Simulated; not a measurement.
Results of r²SCAN (plane waves, PAW) for 1T (CdI2-type) HfS₂.

Settings: plane-wave cutoff 600 eV, 12×12×6 k mesh (along the axes of the cell as run), scalar-relativistic PAW data made under PBE.

Computed at the level's own relaxed cell.

```
HfS2
1.0
    3.64756     0.00000     0.00000
   -1.82378     3.15888     0.00000
    0.00000     0.00000     6.13447
Hf S
1 2
Cartesian
  0.00000   0.00000   0.00000
  0.00000   2.10592   1.43268
  1.82378   1.05296   4.70179
```

**Question.** Give the elastic tensor (Voigt notation, GPa, ions relaxed, in the Cartesian axes of the cell as printed).

**Answer.** 
```
  143.1    26.1     3.3    -1.3     0.0     0.0
   26.1   143.1     3.3     1.3     0.0     0.0
    3.3     3.3    16.6     0.0     0.0     0.0
   -1.3     1.3     0.0     4.9     0.0     0.0
    0.0     0.0     0.0     0.0     4.9    -1.3
    0.0     0.0     0.0     0.0    -1.3    58.5
```

Measured, for comparison: elastic constant C33 39.4 GPa (temperature not stated, no zero-point or thermal correction; as tabulated in Björkman et al. (2012), arXiv:1206.3542). Computed less measured: elastic constant C33 -58 %.

Note: the cell comes from a level without a dispersion term, which matters for the spacing of layers, chains or molecules; the cell has widely spaced layers and the level no dispersion term, so their spacing and the moduli can rest on weak binding.

Spin–orbit coupling is not included.

The computed numbers hold no vibrational or temperature effects.

The program is a code for electronic structure.
